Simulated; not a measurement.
With LDA (plane waves, PAW), Re in the hcp (Mg type) structure (P6_3/mmc) relaxes to a = 2.738 Å, c = 4.415 Å. Re has 12 nearest neighbours from 2.72 Å (anticuboctahedral).

Electronic character: metallic (no gap).

An equation-of-state fit gives a bulk modulus of 404 GPa. The relaxed-ion elastic constants in GPa are C11 = 664, C12 = 298, C13 = 249, C33 = 723, C44 = 179. The elastic constants imply a Debye temperature near 407 K. The highest mode at Γ lies at 122 cm^-1.

Measured, for comparison: V (Å³/atom) 14.62 [static lattice; 0 K; as given in K. Lejaeghere, V. Van Speybroeck, G. Van Oost et al., Critical reviews in solid state and materials sciences (2013), arXiv:1204.2733] against 14.33; B₀ (GPa) 369 [static lattice; 0 K; as given in Vázquez-Parga, Fernández-Martínez, Viñes, J. Chem. Theory Comput. (2023), doi:10.1021/acs.jctc.3c00612] against 404; C11 (GPa) 616 [temperature not stated; as given in Michael J. Mehl, Dimitrios A. Papaconstantopoulos, Physical review. B, Condensed matter (1996), arXiv:mtrl-th/9602003] against 664. The calculation is for a static lattice.

The LDA relaxation kept the symmetry of its start; of distortions, only those at the zone centre were tested. The run is not spin-polarised. As this level gives no gap, shear constants depend on the k-mesh and smearing (Fermi–Dirac, 0.1 eV here). As this level gives no gap, phonon frequencies hold no LO–TO term and depend on the k-mesh and smearing (Fermi–Dirac, 0.1 eV here). Axis ratios of metals converge slowly with the k-mesh, so a and c are less sure than the volume. Spin–orbit coupling is left out wherever it is not named.

Potentials: the earlier of the program's two PAW sets. The files were generated under PBE; for other functionals the program regenerates the frozen cores, and for LDA and PBEsol the local potential too.
